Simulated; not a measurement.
Results of HSE06 (PAW) for fcc Au.

Numerical settings: plane-wave cutoff 520 eV, 14×14×14 k mesh, Fermi–Dirac smearing of a width set by the program, scalar-relativistic PAW data made under PBE.

Cell (relaxed at this level):

```yaml
crystal:
  lattice:
    - [0.00000, 2.06314, 2.06314]
    - [2.06314, 0.00000, 2.06314]
    - [2.06314, 2.06314, 0.00000]
  atoms:
    - { symbol: Au, position: [0.00000, 0.00000, 0.00000] }
```

Task: What does this level give for the Poisson ratio, elastic constant C11, Young modulus, elastic constant C44 and elastic constant C12?

Result: 
- Poisson ratio: 0.433
- elastic constant C11: 160 GPa
- Young modulus: 58.8 GPa
- elastic constant C44: 32.4 GPa
- elastic constant C12: 139 GPa

Measured, for comparison: elastic constant C11 202 GPa, elastic constant C44 45.4 GPa, elastic constant C12 170 GPa (0 K, extrapolated to 0 K; zero-point effects included; as tabulated in Malica and Corso (2021), arXiv:2109.00459). Computed (rounded) less measured: elastic constant C11 -21 %, elastic constant C44 -29 %, elastic constant C12 -18 %.

Note: hybrids on metals are sensitive to the k mesh.

Elastic constants are with the ions relaxed.

Spin–orbit coupling is not included; it can shift volumes and moduli of such heavy elements.

Static lattice: no zero-point or thermal effects.

Cost on a shared machine: around 60 core-minutes (rough).

The program is a code for electronic structure.
